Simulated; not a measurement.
SiO2 (rutile, space group No. 136), DFT-PBE with PAW potentials, all energies at zero smearing, with the estimated change up to a 700 eV cutoff added, with one set of potentials and settings (totals compare only within such a set). Cell of 6 atoms (2 Si, 4 O): -3547.061 eV.

| element | reference phase | E (eV/atom) |
|---|---|---|
| Si | Fd-3m, 2 atoms in the cell | -635.8114 |
| O | C2/m, 4 atoms in the cell, spin-polarised | -565.0042 |

Formation energy per atom, worked out: (-3547.061 − 2×(-635.8114) − 4×(-565.0042))/6 = -2.570 eV/atom (-248 kJ per mol of atoms), at 0 K, without zero-point energy or fitted corrections.

Measured, for comparison: ΔH_f (eV/atom) -3.03 [room temperature; 298 K; as given in Tim J B Holland, Eleanor C R Green, Roger Powell, Journal of Petrology (2018), doi:10.1093/petrology/egy048] against -2.57. The calculation is for a static lattice.

Space group P4_2/mnm (rutile). This is a known high-pressure phase of the composition, computed here at zero pressure and temperature. Symmetry was held in the PBE relaxation; whether a distortion lowers the energy is not shown. The references are the lowest solids computed at this level, not always the standard phases (solids in place of the gases).

Potentials: the earlier of the program's two PAW sets.
